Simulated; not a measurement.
# C3H5NO: a spread of methods and bases

How do the results and run time of C3H5NO respond when the settings are drawn wide?

The runs use an electronic-structure code, Gaussian basis; the settings change from run to run.

### Step 1. The relaxed structure

An earlier PBE0-D4 in a triple-zeta def2 set relaxation fixed the geometry.

SMILES `COCC#N`, 10 atoms, charge 0, spin multiplicity 1.

Atoms are counted from 1 here; the program's logs count them from 0.

Bond lengths: C1–O2 1.410 Å, C1–H6 1.098 Å, C1–H7 1.089 Å, C1–H8 1.096 Å, O2–C3 1.392 Å, C3–C4 1.471 Å, C3–H9 1.100 Å, C3–H10 1.092 Å, C4–N5 1.149 Å. Angles: O2–C1–H6 111.1°, O2–C1–H7 106.8°, O2–C1–H8 111.5°, H6–C1–H7 109.2°, H6–C1–H8 109.0°, H7–C1–H8 109.2°, C1–O2–C3 113.3°, O2–C3–C4 113.0°, O2–C3–H9 111.9°, O2–C3–H10 107.5°, C4–C3–H9 107.8°, C4–C3–H10 108.5°, H9–C3–H10 108.1°, C3–C4–N5 179.1°.

Coordinates:

```xyz
10

C    -0.6848   -1.0985    0.4311
O     0.6651   -0.7101    0.3047
C     0.8281    0.6600    0.1196
C     0.2818    1.1362   -1.1602
N    -0.1584    1.4972   -2.1583
H    -1.1628   -0.5937    1.2806
H    -0.6882   -2.1733    0.6047
H    -1.2529   -0.8789   -0.4803
H     0.3551    1.2420    0.9244
H     1.9001    0.8679    0.1367
```

### Step 2. B2PLYP/aug-pcseg-2

This run has multiplicity 3, a grid of angular degree 47, a point charge of 2.00 e beside it, high accuracy.

The input, in.yaml:

```yaml
crystal:
  periodic: [false, false, false]
  atoms:
    - {symbol: C, position_ang: [-0.684835, -1.098521, 0.431130]}
    - {symbol: O, position_ang: [0.665089, -0.710106, 0.304652]}
    - {symbol: C, position_ang: [0.828133, 0.659971, 0.119620]}
    - {symbol: C, position_ang: [0.281781, 1.136234, -1.160176]}
    - {symbol: N, position_ang: [-0.158416, 1.497201, -2.158345]}
    - {symbol: H, position_ang: [-1.162841, -0.593713, 1.280609]}
    - {symbol: H, position_ang: [-0.688158, -2.173274, 0.604650]}
    - {symbol: H, position_ang: [-1.252860, -0.878876, -0.480254]}
    - {symbol: H, position_ang: [0.355122, 1.241987, 0.924419]}
    - {symbol: H, position_ang: [1.900085, 0.867899, 0.136694]}
basis:
  gaussian: {orbitals: aug-pcseg-2, final_grid: {core_spheres: 20, valence_spheres: 16, degree: 47}, point_charges: [{charge: 2.00, position_ang: [6.399, -0.198, 0.470]}]}
magnetization: {spin_polarized: true, initial_magnetization: 2}
hamiltonian: {xc: {name: B2PLYP}}
accuracy: high
```

Command:

```
$ dft run in.yaml --threads 2 --pin off --events-out ev --progress --plain --max-ram 32768MiB --backend cuda --devices 0, --max-vram 18GiB
```

Log:

```text
Functional definition: B2PLYP
  name "B2PLYP"
  cite "Grimme, J. Chem. Phys. 124, 034108 (2006) doi:10.1063/1.2148954"
  cite "Becke, Phys. Rev. A 38, 3098 (1988) doi:10.1103/PhysRevA.38.3098"
  cite "Lee, Yang & Parr, Phys. Rev. B 37, 785 (1988) doi:10.1103/PhysRevB.37.785"
  parameter a = 0.53
  parameter c = 0.27
  exchange = (1 - a)*b88_x + a*exact_x
  correlation = (1 - c)*lyp_c + c*(mp2_os + mp2_ss)
5140 factors; integrals over basis functions are off by at most 3.1e-9 eV
mean field evaluation 1: about -6712.5012 eV, gradient 2.6e1 eV
mean field evaluation 2: about -6712.7796 eV, gradient 2.6e1 eV
mean field evaluation 4: about -6715.2871 eV, gradient 1.3e1 eV
mean field evaluation 8: about -6716.1157 eV, gradient 6.3e-1 eV
mean field evaluation 16: about -6716.1286 eV, gradient 1.9e-2 eV
mean field evaluation 32: about -6716.1286 eV, gradient 1.4e-5 eV
mean field -6716.12859850 eV, -246.8131736395 hartree, gradient 6.7e-8 eV, S^2 2.008498; 0 other end points of the search recorded, 0 dependent functions left out
5 core orbitals not correlated: weight in the atoms' cores, before any rotation towards them, 1.000 or more for the frozen orbitals, at most 0.000 for the correlated occupied ones
reference -6716.12865501 eV, -246.8131757162 hartree; 15, 13 occupied and 325, 327 virtual orbitals, 5140 factors
second order -28.99306022 eV of doubles, -0.00000000 eV of singles
Total energy: -6723.95678127 eV, -247.1008540502 hartree
```

Wall time 21 s (1 × H100 (card shared with other runs) with 2 threads, shared host); peak host memory 3.5 GiB.

⟨S²⟩ 2.008.

### Step 3. r2SCANh/cc-pVTZ

Options: coordinates scaled by 0.92.

The input, in.yaml:

```yaml
crystal:
  periodic: [false, false, false]
  atoms:
    - {symbol: C, position_ang: [-0.630048, -1.010640, 0.396639]}
    - {symbol: O, position_ang: [0.611882, -0.653298, 0.280280]}
    - {symbol: C, position_ang: [0.761882, 0.607173, 0.110051]}
    - {symbol: C, position_ang: [0.259238, 1.045336, -1.067362]}
    - {symbol: N, position_ang: [-0.145743, 1.377425, -1.985677]}
    - {symbol: H, position_ang: [-1.069814, -0.546216, 1.178160]}
    - {symbol: H, position_ang: [-0.633105, -1.999412, 0.556278]}
    - {symbol: H, position_ang: [-1.152631, -0.808566, -0.441833]}
    - {symbol: H, position_ang: [0.326712, 1.142628, 0.850466]}
    - {symbol: H, position_ang: [1.748079, 0.798467, 0.125759]}
basis:
  gaussian: {orbitals: cc-pVTZ}
hamiltonian: {xc: {name: r2SCANh}}
```

Command:

```
$ dft run in.yaml --threads 2 --pin off --events-out ev --progress --plain --max-ram 32768MiB --backend cpu
```

Log:

```text
Functional definition: r2SCANh
  name "r2SCANh"
  cite "Bursch, Neugebauer, Ehlert & Grimme, J. Chem. Phys. 156, 134105 (2022) doi:10.1063/5.0086040"
  cite "Furness, Kaplan, Ning, Perdew & Sun, J. Phys. Chem. Lett. 11, 8208 (2020) doi:10.1021/acs.jpclett.0c02405"
  cite "Furness, Kaplan, Ning, Perdew & Sun, J. Phys. Chem. Lett. 11, 9248 (2020) doi:10.1021/acs.jpclett.0c03077"
  parent r2scan
  parameter a = 0.1
  parameter k0 = 0.174
  parameter k1 = 0.065
  parameter a1 = 4.9479
  exchange = (1 - a)*r2scan_x(k0 = k0, k1 = k1, a1 = a1) + a*exact_x
  correlation = r2scan_c
1134 factors; their error is unknown
mean field evaluation 1: about -6715.6954 eV, gradient 6.6e1 eV
mean field evaluation 2: about -6714.8062 eV, gradient 6.9e1 eV
mean field evaluation 4: about -6724.1271 eV, gradient 4.8e0 eV
mean field evaluation 8: about -6724.1609 eV, gradient 3.4e-1 eV
mean field evaluation 16: about -6724.1610 eV, gradient 5.8e-5 eV
mean field -6724.16098129 eV, -247.1083582622 hartree, gradient 5.8e-5 eV, S^2 0.000000; 0 other end points of the search recorded, 0 dependent functions left out
reference -6724.16098980 eV, -247.1083585750 hartree; 19, 19 occupied and 201, 201 virtual orbitals, 1134 factors
Total energy: -6724.16098980 eV, -247.1083585750 hartree
```

Run time: 6 s. Hardware: 2 threads, shared host; peak memory 0.41 GiB.

### Step 4. r2SCANh/STO-3G

Set apart from the defaults: finite nuclei.

The input, in.yaml:

```yaml
crystal:
  periodic: [false, false, false]
  atoms:
    - {symbol: C, position_ang: [-0.684835, -1.098521, 0.431130]}
    - {symbol: O, position_ang: [0.665089, -0.710106, 0.304652]}
    - {symbol: C, position_ang: [0.828133, 0.659971, 0.119620]}
    - {symbol: C, position_ang: [0.281781, 1.136234, -1.160176]}
    - {symbol: N, position_ang: [-0.158416, 1.497201, -2.158345]}
    - {symbol: H, position_ang: [-1.162841, -0.593713, 1.280609]}
    - {symbol: H, position_ang: [-0.688158, -2.173274, 0.604650]}
    - {symbol: H, position_ang: [-1.252860, -0.878876, -0.480254]}
    - {symbol: H, position_ang: [0.355122, 1.241987, 0.924419]}
    - {symbol: H, position_ang: [1.900085, 0.867899, 0.136694]}
basis:
  gaussian: {orbitals: STO-3G, nuclear_model: gaussian}
hamiltonian: {xc: {name: r2SCANh}}
output: {forces: true}
```

Same command.

Log:

```text
Functional definition: r2SCANh
  name "r2SCANh"
  cite "Bursch, Neugebauer, Ehlert & Grimme, J. Chem. Phys. 156, 134105 (2022) doi:10.1063/5.0086040"
  cite "Furness, Kaplan, Ning, Perdew & Sun, J. Phys. Chem. Lett. 11, 8208 (2020) doi:10.1021/acs.jpclett.0c02405"
  cite "Furness, Kaplan, Ning, Perdew & Sun, J. Phys. Chem. Lett. 11, 9248 (2020) doi:10.1021/acs.jpclett.0c03077"
  parent r2scan
  parameter a = 0.1
  parameter k0 = 0.174
  parameter k1 = 0.065
  parameter a1 = 4.9479
  exchange = (1 - a)*r2scan_x(k0 = k0, k1 = k1, a1 = a1) + a*exact_x
  correlation = r2scan_c
426 factors; integrals over basis functions are off by at most 3.7e-5 eV
mean field evaluation 1: about -6635.5739 eV, gradient 3.2e1 eV
mean field evaluation 2: about -6624.4435 eV, gradient 7.3e1 eV
mean field evaluation 4: about -6638.2578 eV, gradient 1.0e0 eV
mean field evaluation 8: about -6638.1663 eV, gradient 7.6e-3 eV
mean field -6638.16634751 eV, -243.9481137601 hartree, gradient 2.9e-5 eV, S^2 0.000000; 0 other end points of the search recorded, 0 dependent functions left out
the calculation of the forces begins
reference -6638.16635212 eV, -243.9481139297 hartree; 19, 19 occupied and 11, 11 virtual orbitals, 426 factors
Total energy: -6638.16635212 eV, -243.9481139297 hartree
Atom 0 at    -0.684835    -1.098521     0.431130 Å, force    -1.214195     0.376763     0.072959 eV/Å
Atom 1 at     0.665089    -0.710106     0.304652 Å, force     2.502007    -2.772827     0.272127 eV/Å
Atom 2 at     0.828133     0.659971     0.119620 Å, force    -0.268370     1.301914     0.494437 eV/Å
Atom 3 at     0.281781     1.136234    -1.160176 Å, force     1.870282    -1.152142     4.167612 eV/Å
Atom 4 at    -0.158416     1.497201    -2.158345 Å, force    -2.468245     1.942799    -5.611598 eV/Å
Atom 5 at    -1.162841    -0.593713     1.280609 Å, force    -0.439660     0.158966     0.340167 eV/Å
Atom 6 at    -0.688158    -2.173274     0.604650 Å, force    -0.002944    -0.571260     0.087079 eV/Å
Atom 7 at    -1.252860    -0.878876    -0.480254 Å, force    -0.483582     0.063085    -0.369626 eV/Å
Atom 8 at     0.355122     1.241987     0.924419 Å, force    -0.260605     0.563345     0.488808 eV/Å
Atom 9 at     1.900085     0.867899     0.136694 Å, force     0.765313     0.089358     0.058035 eV/Å
Dipole moment:     0.012556    -0.102166     0.533150 e Å
```

Wall time 1.9 s (2 threads, shared host).

Largest force 6.431 eV/Å, dipole 2.61 D.

### Step 5. PBE0/cc-pVTZ

Options: the search for lower states set to full.

in.yaml: that of step 4 with these lines changed.

```diff
@@ -14,4 +14,5 @@
 basis:
-  gaussian: {orbitals: STO-3G, nuclear_model: gaussian}
-hamiltonian: {xc: {name: r2SCANh}}
+  gaussian: {orbitals: cc-pVTZ}
+hamiltonian: {xc: {name: PBE0}}
+scf: {lower_state_search: full}
 output: {forces: true}
```

The command is unchanged.

Log:

```text
Functional definition: PBE0
  name "PBE0"
  cite "Adamo & Barone, J. Chem. Phys. 110, 6158 (1999) doi:10.1063/1.478522"
  cite "Perdew, Burke & Ernzerhof, Phys. Rev. Lett. 77, 3865 (1996) doi:10.1103/PhysRevLett.77.3865"
  parent pbe
  parameter a = 0.25
  parameter kappa = 0.804
  parameter beta = 0.06672455060314922
  exchange = (1 - a)*pbe_x(kappa = kappa, mu = beta*pi^2/3) + a*exact_x
  correlation = pbe_c(beta = beta)
1164 factors; their error is unknown
mean field evaluation 1: about -6717.2132 eV, gradient 5.3e1 eV
mean field evaluation 2: about -6713.6725 eV, gradient 6.7e1 eV
mean field evaluation 4: about -6722.8350 eV, gradient 3.8e0 eV
mean field evaluation 8: about -6722.8543 eV, gradient 3.7e-1 eV
mean field evaluation 16: about -6717.2043 eV, gradient 5.3e1 eV
mean field -6722.85445114 eV, -247.0603441650 hartree, gradient 2.6e-5 eV, S^2 0.000000; 0 other end points of the search recorded, 0 dependent functions left out
the calculation of the forces begins
reference -6722.85447570 eV, -247.0603450674 hartree; 19, 19 occupied and 201, 201 virtual orbitals, 1164 factors
Total energy: -6722.85447570 eV, -247.0603450674 hartree
Atom 0 at    -0.684835    -1.098521     0.431130 Å, force    -0.011746     0.001717     0.000758 eV/Å
Atom 1 at     0.665089    -0.710106     0.304652 Å, force     0.017695    -0.020309     0.005503 eV/Å
Atom 2 at     0.828133     0.659971     0.119620 Å, force     0.002598     0.010597     0.013944 eV/Å
Atom 3 at     0.281781     1.136234    -1.160176 Å, force     0.024993    -0.003468     0.041064 eV/Å
Atom 4 at    -0.158416     1.497201    -2.158345 Å, force    -0.022522     0.021269    -0.054065 eV/Å
Atom 5 at    -1.162841    -0.593713     1.280609 Å, force     0.000956    -0.012495    -0.014122 eV/Å
Atom 6 at    -0.688158    -2.173274     0.604650 Å, force    -0.004047     0.018229    -0.001959 eV/Å
Atom 7 at    -1.252860    -0.878876    -0.480254 Å, force     0.003712    -0.007933     0.021533 eV/Å
Atom 8 at     0.355122     1.241987     0.924419 Å, force     0.010229    -0.005311    -0.014332 eV/Å
Atom 9 at     1.900085     0.867899     0.136694 Å, force    -0.021866    -0.002295     0.001676 eV/Å
Dipole moment:     0.037625    -0.140629     0.650476 e Å
```

Wall time 7.5 s (2 threads, shared host); peak memory 0.54 GiB.

Largest force 0.062 eV/Å, dipole 3.20 D.

### Step 6. B2GP-PLYP/aug-cc-pVDZ

This run has finite nuclei, a point charge of 0.50 e beside it, the search for lower states set to light.

in.yaml: that of step 5 with these lines changed.

```diff
@@ -14,5 +14,5 @@
 basis:
-  gaussian: {orbitals: cc-pVTZ}
-hamiltonian: {xc: {name: PBE0}}
-scf: {lower_state_search: full}
+  gaussian: {orbitals: aug-cc-pVDZ, nuclear_model: gaussian, point_charges: [{charge: 0.50, position_ang: [6.657, -0.209, 0.963]}]}
+hamiltonian: {xc: {name: B2GP-PLYP}}
+scf: {lower_state_search: light}
 output: {forces: true}
```

The command is unchanged.

Log:

```text
Functional definition: B2GP-PLYP
  name "B2GP-PLYP"
  cite "Karton, Tarnopolsky, Lamère, Schatz & Martin, J. Phys. Chem. A 112, 12868 (2008) doi:10.1021/jp801805p"
  cite "Becke, Phys. Rev. A 38, 3098 (1988) doi:10.1103/PhysRevA.38.3098"
  cite "Lee, Yang & Parr, Phys. Rev. B 37, 785 (1988) doi:10.1103/PhysRevB.37.785"
  parameter a = 0.65
  parameter c = 0.36
  exchange = (1 - a)*b88_x + a*exact_x
  correlation = (1 - c)*lyp_c + c*(mp2_os + mp2_ss)
1584 factors; integrals over basis functions are off by at most 8.1e-4 eV
mean field evaluation 1: about -6708.3598 eV, gradient 4.1e1 eV
mean field evaluation 2: about -6708.3849 eV, gradient 4.1e1 eV
mean field evaluation 4: about -6712.0821 eV, gradient 8.8e0 eV
mean field evaluation 8: about -6712.2506 eV, gradient 8.4e-1 eV
mean field evaluation 16: about -6712.2520 eV, gradient 3.3e-4 eV
mean field -6712.25201997 eV, -246.6707120061 hartree, gradient 7.6e-6 eV, S^2 0.000000; 0 other end points of the search recorded, 0 dependent functions left out
5 core orbitals not correlated: weight in the atoms' cores, before any rotation towards them, 1.000 or more for the frozen orbitals, at most 0.000 for the correlated occupied ones
reference -6712.25216397 eV, -246.6707172981 hartree; 14, 14 occupied and 141, 141 virtual orbitals, 1584 factors
second order -24.61866660 eV of doubles, -0.00000000 eV of singles
the calculation of the forces begins
Total energy: -6721.11488395 eV, -246.9964162499 hartree
Atom 0 at    -0.684835    -1.098521     0.431130 Å, force    -0.458407    -0.135473     0.036583 eV/Å
Atom 1 at     0.665089    -0.710106     0.304652 Å, force     0.504122    -0.331152     0.042572 eV/Å
Atom 2 at     0.828133     0.659971     0.119620 Å, force     0.090840     0.347709     0.188068 eV/Å
Atom 3 at     0.281781     1.136234    -1.160176 Å, force     0.729282    -0.600787     1.637728 eV/Å
Atom 4 at    -0.158416     1.497201    -2.158345 Å, force    -0.869524     0.731635    -2.012671 eV/Å
Atom 5 at    -1.162841    -0.593713     1.280609 Å, force    -0.031660     0.071743     0.101127 eV/Å
Atom 6 at    -0.688158    -2.173274     0.604650 Å, force     0.006394    -0.144391     0.022527 eV/Å
Atom 7 at    -1.252860    -0.878876    -0.480254 Å, force    -0.051904     0.024968    -0.112605 eV/Å
Atom 8 at     0.355122     1.241987     0.924419 Å, force    -0.055019     0.034538     0.095342 eV/Å
Atom 9 at     1.900085     0.867899     0.136694 Å, force     0.126073     0.012273     0.005992 eV/Å
Dipole moment:    -0.042825    -0.124517     0.635189 e Å
```

Run time: 22 s. Hardware: 2 threads, shared host; peak memory 0.62 GiB.

Largest force 2.311 eV/Å, dipole 3.12 D.

(Part 1 of 2 ends here.)

Hardware for the timed runs behind this: 2 threads (processor not recorded), plus one NVIDIA H100 GPU for one of the runs. Some GPUs were shared with other jobs. The program was a development build.
